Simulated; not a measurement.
**SiCO (triplet): PBE, BLYP, r2SCAN, B97M-V, PBE0, B3LYP over vertical spin and charge gaps, def2-QZVPP**

Aim: run SiCO (triplet) with these functionals over vertical spin and charge gaps, and hold them against the top wave-function level at the same points.

Method: def2-QZVPP, all electrons in the functionals; program: unnamed code, Gaussian basis.

To be run: PBE, BLYP, r2SCAN, B97M-V, PBE0, B3LYP, at charge 0, triplet; charge 0, singlet; charge 0, quintet; charge 1, doublet; charge 1, quartet.

2 further runs of the same task are left out: 2 set aside as unsound or not needed.

**1. What is computed**

The geometry is a PBE0/def2-TZVP stationary point (not a proven minimum).

3 atoms, charge 0, spin multiplicity 3.

Atoms are counted from 1 here; the program's logs count them from 0.

Bond lengths: O1–C2 1.153 Å, C2–Si3 1.807 Å. Angles: O1–C2–Si3 180.0°.

As a file:

```xyz
3
COSi
O     0.0000    0.0000   -1.3710
C     0.0000    0.0000   -0.2182
Si    0.0000    0.0000    1.5892
```

No dispersion term is added; B97M-V holds VV10 nonlocal correlation. B3LYP takes the VWN-RPA correlation.

The geometry shown and the zero of energy belong to the point charge 0, triplet. The yardstick, UCCSD(T), and other wave-function levels (R restricted, U unrestricted, valence and pair active spaces) come from earlier runs.

**2. PBE, charge 0, triplet**

in.yaml

```yaml
crystal:
  periodic: [false, false, false]
  atoms:
    - {symbol: O, position_ang: [0.000000, 0.000000, -1.370973]}
    - {symbol: C, position_ang: [0.000000, 0.000000, -0.218248]}
    - {symbol: Si, position_ang: [0.000000, 0.000000, 1.589221]}
basis:
  gaussian: {orbitals: "def2-QZVPP.json"}
magnetization: {spin_polarized: true, initial_magnetization: 2}
hamiltonian: {xc: {name: PBE}}
output: {orbitals: {seedname: orbitals}}
```

Run with:

```bash
$ dft run in.yaml --threads 1 --pin off --events-out ev --progress --plain --max-ram 2393MiB
```

Standard output (excerpt; [...] marks lines left out):

```text
Functional definition: PBE
  name "PBE"
  cite "Perdew, Burke & Ernzerhof, Phys. Rev. Lett. 77, 3865 (1996) doi:10.1103/PhysRevLett.77.3865"
  parent pbe
[...]
698 factors; their error is unknown
[...]
mean field -10953.95811001 eV, -402.5505356834 hartree, gradient 4.0e-5 eV, S^2 2.008412; 0 other end points of the search recorded, 0 dependent functions left out
reference -10953.95814637 eV, -402.5505370196 hartree; 15, 13 occupied and 169, 171 virtual orbitals, 698 factors
Total energy: -10953.95814637 eV, -402.5505370196 hartree
```

It took 5.5 s on 1 thread of Intel Xeon Platinum 8259CL at 2.50GHz, shared host.

From the report: ⟨S²⟩ of the determinant 2.008 (pure triplet: 2.00).

**3. PBE, charge 0, singlet**

in.yaml: that of step 2 with these lines changed.

```diff
@@ -8,3 +8,3 @@
   gaussian: {orbitals: "def2-QZVPP.json"}
-magnetization: {spin_polarized: true, initial_magnetization: 2}
+magnetization: {spin_polarized: true, initial_magnetization: 0}
 hamiltonian: {xc: {name: PBE}}
```

Same command.

Standard output (excerpt; [...] marks lines left out):

```text
Functional definition: PBE
  name "PBE"
  cite "Perdew, Burke & Ernzerhof, Phys. Rev. Lett. 77, 3865 (1996) doi:10.1103/PhysRevLett.77.3865"
  parent pbe
[...]
698 factors; their error is unknown
[...]
mean field -10953.75170276 eV, -402.5429503568 hartree, gradient 2.5e-5 eV, S^2 1.008048; 9 other end points of the search recorded, 0 dependent functions left out
reference -10953.75173731 eV, -402.5429516267 hartree; 14, 14 occupied and 170, 170 virtual orbitals, 698 factors
Total energy: -10953.75173731 eV, -402.5429516267 hartree
```

Run time: 32 s. Hardware: 1 thread of Intel Xeon Platinum 8259CL at 2.50GHz, shared host; peak memory 0.37 GiB.

From the report: ⟨S²⟩ of the determinant 1.008 (pure singlet: 0.00). The determinant is far from a pure spin state, so its energy mixes those of several spin states (harmless only where they are near-degenerate, as at dissociation).

From charge 0, triplet: +0.206 eV.

**4. PBE, charge 0, quintet**

in.yaml: that of step 3 with these lines changed.

```diff
@@ -8,3 +8,3 @@
   gaussian: {orbitals: "def2-QZVPP.json"}
-magnetization: {spin_polarized: true, initial_magnetization: 0}
+magnetization: {spin_polarized: true, initial_magnetization: 4}
 hamiltonian: {xc: {name: PBE}}
```

Same command.

Standard output (excerpt; [...] marks lines left out):

```text
Functional definition: PBE
  name "PBE"
  cite "Perdew, Burke & Ernzerhof, Phys. Rev. Lett. 77, 3865 (1996) doi:10.1103/PhysRevLett.77.3865"
  parent pbe
[...]
698 factors; their error is unknown
[...]
mean field -10948.71938582 eV, -402.3580161205 hartree, gradient 1.6e-5 eV, S^2 6.002272; 4 other end points of the search recorded, 0 dependent functions left out
reference -10948.71942236 eV, -402.3580174631 hartree; 16, 12 occupied and 168, 172 virtual orbitals, 698 factors
Total energy: -10948.71942236 eV, -402.3580174631 hartree
```

Wall time 18 s (1 thread of Intel Xeon Platinum 8259CL at 2.50GHz, shared host); peak memory 0.32 GiB.

From the report: ⟨S²⟩ of the determinant 6.002 (pure quintet: 6.00).

From charge 0, triplet: +5.239 eV.

**5. PBE, charge 1, doublet**

in.yaml: that of step 4 with these lines changed.

```diff
@@ -8,3 +8,4 @@
   gaussian: {orbitals: "def2-QZVPP.json"}
-magnetization: {spin_polarized: true, initial_magnetization: 4}
+total_charge: 1
+magnetization: {spin_polarized: true, initial_magnetization: 1}
 hamiltonian: {xc: {name: PBE}}
```

Same command.

Standard output (excerpt; [...] marks lines left out):

```text
Functional definition: PBE
  name "PBE"
  cite "Perdew, Burke & Ernzerhof, Phys. Rev. Lett. 77, 3865 (1996) doi:10.1103/PhysRevLett.77.3865"
  parent pbe
[...]
698 factors; their error is unknown
[...]
mean field -10945.15027759 eV, -402.2268538121 hartree, gradient 3.5e-5 eV, S^2 0.754267; 4 other end points of the search recorded, 0 dependent functions left out
reference -10945.15031501 eV, -402.2268551872 hartree; 14, 13 occupied and 170, 171 virtual orbitals, 698 factors
Total energy: -10945.15031501 eV, -402.2268551872 hartree
```

Run time: 18 s. Hardware: 1 thread of Intel Xeon Platinum 8259CL at 2.50GHz, shared host; peak memory 0.32 GiB.

From the report: ⟨S²⟩ of the determinant 0.754 (pure doublet: 0.75).

From charge 0, triplet: +8.808 eV.

**6. PBE, charge 1, quartet**

in.yaml: that of step 5 with these lines changed.

```diff
@@ -9,3 +9,3 @@
 total_charge: 1
-magnetization: {spin_polarized: true, initial_magnetization: 1}
+magnetization: {spin_polarized: true, initial_magnetization: 3}
 hamiltonian: {xc: {name: PBE}}
```

The command is unchanged.

Standard output (excerpt; [...] marks lines left out):

```text
Functional definition: PBE
  name "PBE"
  cite "Perdew, Burke & Ernzerhof, Phys. Rev. Lett. 77, 3865 (1996) doi:10.1103/PhysRevLett.77.3865"
  parent pbe
[...]
698 factors; their error is unknown
[...]
mean field -10943.14179268 eV, -402.1530433530 hartree, gradient 2.7e-5 eV, S^2 3.751321; 0 other end points of the search recorded, 0 dependent functions left out
reference -10943.14183524 eV, -402.1530449172 hartree; 15, 12 occupied and 169, 172 virtual orbitals, 698 factors
Total energy: -10943.14183524 eV, -402.1530449172 hartree
```

It took 6 s on 1 thread of Intel Xeon Platinum 8259CL at 2.50GHz, shared host.

From the report: ⟨S²⟩ of the determinant 3.751 (pure quartet: 3.75).

From charge 0, triplet: +10.816 eV.

**7. BLYP, charge 0, triplet**

in.yaml: that of step 6 with these lines changed.

```diff
@@ -8,5 +8,3 @@
   gaussian: {orbitals: "def2-QZVPP.json"}
-total_charge: 1
-magnetization: {spin_polarized: true, initial_magnetization: 3}
-hamiltonian: {xc: {name: PBE}}
-output: {orbitals: {seedname: orbitals}}
+magnetization: {spin_polarized: true, initial_magnetization: 2}
+hamiltonian: {xc: {name: BLYP}}
```

Launched as before.

Standard output (excerpt; [...] marks lines left out):

```text
Functional definition: BLYP
  name "BLYP"
  cite "Becke, Phys. Rev. A 38, 3098 (1988) doi:10.1103/PhysRevA.38.3098"
  cite "Lee, Yang & Parr, Phys. Rev. B 37, 785 (1988) doi:10.1103/PhysRevB.37.785"
[...]
698 factors; their error is unknown
[...]
mean field -10961.04340312 eV, -402.8109154026 hartree, gradient 4.1e-5 eV, S^2 2.005918; 0 other end points of the search recorded, 0 dependent functions left out
reference -10961.04366799 eV, -402.8109251365 hartree; 15, 13 occupied and 169, 171 virtual orbitals, 698 factors
Total energy: -10961.04366799 eV, -402.8109251365 hartree
```

Wall time 6 s (1 thread of Intel Xeon Platinum 8259CL at 2.50GHz, shared host).

From the report: ⟨S²⟩ of the determinant 2.006 (pure triplet: 2.00).

**8. BLYP, charge 0, singlet**

in.yaml: that of step 7 with these lines changed.

```diff
@@ -8,3 +8,3 @@
   gaussian: {orbitals: "def2-QZVPP.json"}
-magnetization: {spin_polarized: true, initial_magnetization: 2}
+magnetization: {spin_polarized: true, initial_magnetization: 0}
 hamiltonian: {xc: {name: BLYP}}
```

Same command.

Standard output (excerpt; [...] marks lines left out):

```text
Functional definition: BLYP
  name "BLYP"
  cite "Becke, Phys. Rev. A 38, 3098 (1988) doi:10.1103/PhysRevA.38.3098"
  cite "Lee, Yang & Parr, Phys. Rev. B 37, 785 (1988) doi:10.1103/PhysRevB.37.785"
[...]
698 factors; their error is unknown
[...]
mean field -10960.89075472 eV, -402.8053056773 hartree, gradient 2.7e-5 eV, S^2 1.005928; 9 other end points of the search recorded, 0 dependent functions left out
reference -10960.89101749 eV, -402.8053153340 hartree; 14, 14 occupied and 170, 170 virtual orbitals, 698 factors
Total energy: -10960.89101749 eV, -402.8053153340 hartree
```

It took 37 s on 1 thread of Intel Xeon Platinum 8259CL at 2.50GHz, shared host; peak memory 0.37 GiB.

From the report: ⟨S²⟩ of the determinant 1.006 (pure singlet: 0.00). The determinant is far from a pure spin state, so its energy mixes those of several spin states (harmless only where they are near-degenerate, as at dissociation).

From charge 0, triplet: +0.153 eV.

**9. BLYP, charge 0, quintet**

in.yaml: that of step 8 with these lines changed.

```diff
@@ -8,3 +8,3 @@
   gaussian: {orbitals: "def2-QZVPP.json"}
-magnetization: {spin_polarized: true, initial_magnetization: 0}
+magnetization: {spin_polarized: true, initial_magnetization: 4}
 hamiltonian: {xc: {name: BLYP}}
```

Launched as before.

Standard output (excerpt; [...] marks lines left out):

```text
Functional definition: BLYP
  name "BLYP"
  cite "Becke, Phys. Rev. A 38, 3098 (1988) doi:10.1103/PhysRevA.38.3098"
  cite "Lee, Yang & Parr, Phys. Rev. B 37, 785 (1988) doi:10.1103/PhysRevB.37.785"
[...]
698 factors; their error is unknown
[...]
mean field -10955.54324443 eV, -402.6087882987 hartree, gradient 5.8e-5 eV, S^2 6.002571; 7 other end points of the search recorded, 0 dependent functions left out
reference -10955.54350569 eV, -402.6087979000 hartree; 16, 12 occupied and 168, 172 virtual orbitals, 698 factors
Total energy: -10955.54350569 eV, -402.6087979000 hartree
```

It took 28 s on 1 thread of Intel Xeon Platinum 8259CL at 2.50GHz, shared host; peak memory 0.34 GiB.

From the report: ⟨S²⟩ of the determinant 6.003 (pure quintet: 6.00).

From charge 0, triplet: +5.500 eV.

**10. BLYP, charge 1, doublet**

in.yaml: that of step 9 with these lines changed.

```diff
@@ -8,3 +8,4 @@
   gaussian: {orbitals: "def2-QZVPP.json"}
-magnetization: {spin_polarized: true, initial_magnetization: 4}
+total_charge: 1
+magnetization: {spin_polarized: true, initial_magnetization: 1}
 hamiltonian: {xc: {name: BLYP}}
```

Same command.

Standard output (excerpt; [...] marks lines left out):

```text
Functional definition: BLYP
  name "BLYP"
  cite "Becke, Phys. Rev. A 38, 3098 (1988) doi:10.1103/PhysRevA.38.3098"
  cite "Lee, Yang & Parr, Phys. Rev. B 37, 785 (1988) doi:10.1103/PhysRevB.37.785"
[...]
698 factors; their error is unknown
[...]
mean field -10952.49393697 eV, -402.4967283165 hartree, gradient 3.1e-5 eV, S^2 0.753182; 3 other end points of the search recorded, 0 dependent functions left out
reference -10952.49420222 eV, -402.4967380644 hartree; 14, 13 occupied and 170, 171 virtual orbitals, 698 factors
Total energy: -10952.49420222 eV, -402.4967380644 hartree
```

Wall time 14 s (1 thread of Intel Xeon Platinum 8259CL at 2.50GHz, shared host); peak memory 0.32 GiB.

From the report: ⟨S²⟩ of the determinant 0.753 (pure doublet: 0.75).

From charge 0, triplet: +8.549 eV.

**11. BLYP, charge 1, quartet**

in.yaml: that of step 10 with these lines changed.

```diff
@@ -9,3 +9,3 @@
 total_charge: 1
-magnetization: {spin_polarized: true, initial_magnetization: 1}
+magnetization: {spin_polarized: true, initial_magnetization: 3}
 hamiltonian: {xc: {name: BLYP}}
```

The command is unchanged.

Standard output (excerpt; [...] marks lines left out):

```text
Functional definition: BLYP
  name "BLYP"
  cite "Becke, Phys. Rev. A 38, 3098 (1988) doi:10.1103/PhysRevA.38.3098"
  cite "Lee, Yang & Parr, Phys. Rev. B 37, 785 (1988) doi:10.1103/PhysRevB.37.785"
[...]
698 factors; their error is unknown
[...]
mean field -10950.16639789 eV, -402.4111928329 hartree, gradient 1.6e-5 eV, S^2 3.751191; 0 other end points of the search recorded, 0 dependent functions left out
reference -10950.16666584 eV, -402.4112026799 hartree; 15, 12 occupied and 169, 172 virtual orbitals, 698 factors
Total energy: -10950.16666584 eV, -402.4112026799 hartree
```

It took 7.5 s on 1 thread of Intel Xeon Platinum 8259CL at 2.50GHz, shared host.

From the report: ⟨S²⟩ of the determinant 3.751 (pure quartet: 3.75).

From charge 0, triplet: +10.877 eV.

**12. r2SCAN, charge 0, triplet**

in.yaml: that of step 11 with these lines changed.

```diff
@@ -8,4 +8,3 @@
   gaussian: {orbitals: "def2-QZVPP.json"}
-total_charge: 1
-magnetization: {spin_polarized: true, initial_magnetization: 3}
-hamiltonian: {xc: {name: BLYP}}
+magnetization: {spin_polarized: true, initial_magnetization: 2}
+hamiltonian: {xc: {name: r2SCAN}}
```

Launched as before.

Standard output (excerpt; [...] marks lines left out):

```text
Functional definition: r2SCAN
  name "r2SCAN"
  cite "Furness, Kaplan, Ning, Perdew & Sun, J. Phys. Chem. Lett. 11, 8208 (2020) doi:10.1021/acs.jpclett.0c02405"
  cite "Furness, Kaplan, Ning, Perdew & Sun, J. Phys. Chem. Lett. 11, 9248 (2020) doi:10.1021/acs.jpclett.0c03077"
  parent r2scan
[...]
698 factors; their error is unknown
[...]
mean field -10958.87093133 eV, -402.7310785370 hartree, gradient 5.7e-5 eV, S^2 2.018524; 0 other end points of the search recorded, 0 dependent functions left out
reference -10958.87094620 eV, -402.7310790833 hartree; 15, 13 occupied and 169, 171 virtual orbitals, 698 factors
Total energy: -10958.87094620 eV, -402.7310790833 hartree
```

Run time: 9.5 s. Hardware: 1 thread of Intel Xeon Platinum 8259CL at 2.50GHz, shared host; peak memory 0.25 GiB.

From the report: ⟨S²⟩ of the determinant 2.019 (pure triplet: 2.00).

**13. r2SCAN, charge 0, singlet**

in.yaml: that of step 12 with these lines changed.

```diff
@@ -8,3 +8,3 @@
   gaussian: {orbitals: "def2-QZVPP.json"}
-magnetization: {spin_polarized: true, initial_magnetization: 2}
+magnetization: {spin_polarized: true, initial_magnetization: 0}
 hamiltonian: {xc: {name: r2SCAN}}
```

Launched as before.

Standard output (excerpt; [...] marks lines left out):

```text
Functional definition: r2SCAN
  name "r2SCAN"
  cite "Furness, Kaplan, Ning, Perdew & Sun, J. Phys. Chem. Lett. 11, 8208 (2020) doi:10.1021/acs.jpclett.0c02405"
  cite "Furness, Kaplan, Ning, Perdew & Sun, J. Phys. Chem. Lett. 11, 9248 (2020) doi:10.1021/acs.jpclett.0c03077"
  parent r2scan
[...]
698 factors; their error is unknown
[...]
mean field -10958.70803578 eV, -402.7250922357 hartree, gradient 2.0e-5 eV, S^2 1.016659; 6 other end points of the search recorded, 0 dependent functions left out
reference -10958.70805054 eV, -402.7250927782 hartree; 14, 14 occupied and 170, 170 virtual orbitals, 698 factors
Total energy: -10958.70805054 eV, -402.7250927782 hartree
```

Run time: 53 s. Hardware: 1 thread of Intel Xeon Platinum 8259CL at 2.50GHz, shared host; peak memory 0.38 GiB.

From the report: ⟨S²⟩ of the determinant 1.017 (pure singlet: 0.00). The determinant is far from a pure spin state, so its energy mixes those of several spin states (harmless only where they are near-degenerate, as at dissociation).

From charge 0, triplet: +0.163 eV.

**14. r2SCAN, charge 0, quintet**

in.yaml: that of step 13 with these lines changed.

```diff
@@ -8,3 +8,3 @@
   gaussian: {orbitals: "def2-QZVPP.json"}
-magnetization: {spin_polarized: true, initial_magnetization: 0}
+magnetization: {spin_polarized: true, initial_magnetization: 4}
 hamiltonian: {xc: {name: r2SCAN}}
```

The command is unchanged.

Standard output (excerpt; [...] marks lines left out):

```text
Functional definition: r2SCAN
  name "r2SCAN"
  cite "Furness, Kaplan, Ning, Perdew & Sun, J. Phys. Chem. Lett. 11, 8208 (2020) doi:10.1021/acs.jpclett.0c02405"
  cite "Furness, Kaplan, Ning, Perdew & Sun, J. Phys. Chem. Lett. 11, 9248 (2020) doi:10.1021/acs.jpclett.0c03077"
  parent r2scan
[...]
698 factors; their error is unknown
[...]
mean field -10953.86814918 eV, -402.5472296837 hartree, gradient 5.7e-5 eV, S^2 6.005263; 4 other end points of the search recorded, 0 dependent functions left out
reference -10953.86816387 eV, -402.5472302236 hartree; 16, 12 occupied and 168, 172 virtual orbitals, 698 factors
Total energy: -10953.86816387 eV, -402.5472302236 hartree
```

Wall time 28 s (1 thread of Intel Xeon Platinum 8259CL at 2.50GHz, shared host); peak memory 0.37 GiB.

From the report: ⟨S²⟩ of the determinant 6.005 (pure quintet: 6.00).

From charge 0, triplet: +5.003 eV.

**15. r2SCAN, charge 1, doublet**

in.yaml: that of step 14 with these lines changed.

```diff
@@ -8,3 +8,4 @@
   gaussian: {orbitals: "def2-QZVPP.json"}
-magnetization: {spin_polarized: true, initial_magnetization: 4}
+total_charge: 1
+magnetization: {spin_polarized: true, initial_magnetization: 1}
 hamiltonian: {xc: {name: r2SCAN}}
```

Same command.

Standard output (excerpt; [...] marks lines left out):

```text
Functional definition: r2SCAN
  name "r2SCAN"
  cite "Furness, Kaplan, Ning, Perdew & Sun, J. Phys. Chem. Lett. 11, 8208 (2020) doi:10.1021/acs.jpclett.0c02405"
  cite "Furness, Kaplan, Ning, Perdew & Sun, J. Phys. Chem. Lett. 11, 9248 (2020) doi:10.1021/acs.jpclett.0c03077"
  parent r2scan
[...]
698 factors; their error is unknown
[...]
mean field -10949.90062311 eV, -402.4014257900 hartree, gradient 8.4e-6 eV, S^2 0.759044; 4 other end points of the search recorded, 0 dependent functions left out
reference -10949.90063721 eV, -402.4014263083 hartree; 14, 13 occupied and 170, 171 virtual orbitals, 698 factors
Total energy: -10949.90063721 eV, -402.4014263083 hartree
```

It took 39 s on 1 thread of Intel Xeon Platinum 8259CL at 2.50GHz, shared host; peak memory 0.41 GiB.

From the report: ⟨S²⟩ of the determinant 0.759 (pure doublet: 0.75).

From charge 0, triplet: +8.970 eV.

**16. r2SCAN, charge 1, quartet**

in.yaml: that of step 15 with these lines changed.

```diff
@@ -9,3 +9,3 @@
 total_charge: 1
-magnetization: {spin_polarized: true, initial_magnetization: 1}
+magnetization: {spin_polarized: true, initial_magnetization: 3}
 hamiltonian: {xc: {name: r2SCAN}}
```

Launched as before.

Standard output (excerpt; [...] marks lines left out):

```text
Functional definition: r2SCAN
  name "r2SCAN"
  cite "Furness, Kaplan, Ning, Perdew & Sun, J. Phys. Chem. Lett. 11, 8208 (2020) doi:10.1021/acs.jpclett.0c02405"
  cite "Furness, Kaplan, Ning, Perdew & Sun, J. Phys. Chem. Lett. 11, 9248 (2020) doi:10.1021/acs.jpclett.0c03077"
  parent r2scan
[...]
698 factors; their error is unknown
[...]
mean field -10948.22767411 eV, -402.3399460483 hartree, gradient 4.9e-5 eV, S^2 3.753649; 0 other end points of the search recorded, 0 dependent functions left out
reference -10948.22768997 eV, -402.3399466310 hartree; 15, 12 occupied and 169, 172 virtual orbitals, 698 factors
Total energy: -10948.22768997 eV, -402.3399466310 hartree
```

It took 10 s on 1 thread of Intel Xeon Platinum 8259CL at 2.50GHz, shared host; peak memory 0.25 GiB.

From the report: ⟨S²⟩ of the determinant 3.754 (pure quartet: 3.75).

From charge 0, triplet: +10.643 eV.

**17. B97M-V, charge 0, triplet**

in.yaml: that of step 16 with these lines changed.

```diff
@@ -8,4 +8,3 @@
   gaussian: {orbitals: "def2-QZVPP.json"}
-total_charge: 1
-magnetization: {spin_polarized: true, initial_magnetization: 3}
-hamiltonian: {xc: {name: r2SCAN}}
+magnetization: {spin_polarized: true, initial_magnetization: 2}
+hamiltonian: {xc: {name: B97M-V}}
```

Launched as before.

Standard output (excerpt; [...] marks lines left out):

```text
Functional definition: B97M-V
  name "B97M-V"
  cite "Mardirossian & Head-Gordon, J. Chem. Phys. 142, 074111 (2015) doi:10.1063/1.4907719"
  cite "Becke, J. Chem. Phys. 107, 8554 (1997) doi:10.1063/1.475007"
  cite "Vydrov & Van Voorhis, J. Chem. Phys. 133, 244103 (2010) doi:10.1063/1.3521275"
  # Of w^i u^j: cxij and so on, Table III.
[...]
  gx(w, u) = cx00 + cx01*u + cx02*u^2 + (cx10 + cx11*u)*w
[...]
  gos(w, u) = cos00 + cos01*u + cos03*u^3 + cos10*w + cos32*w^3*u^2
[...]
      + integral(e_c_pw_mod_opposite_spin*gos(b97_w_opposite, b97_u_opposite)) + vv10(b, c)
698 factors; their error is unknown
[...]
mean field -10958.49722991 eV, -402.7173452631 hartree, gradient 1.3e-5 eV, S^2 2.010895; 0 other end points of the search recorded, 0 dependent functions left out
reference -10958.49728155 eV, -402.7173471609 hartree; 15, 13 occupied and 169, 171 virtual orbitals, 698 factors
Total energy: -10958.49728155 eV, -402.7173471609 hartree
```

It took 11 s on 1 thread of Intel Xeon Platinum 8259CL at 2.50GHz, shared host; peak memory 0.3 GiB.

From the report: ⟨S²⟩ of the determinant 2.011 (pure triplet: 2.00).

(Continued in part 2 of 2.)
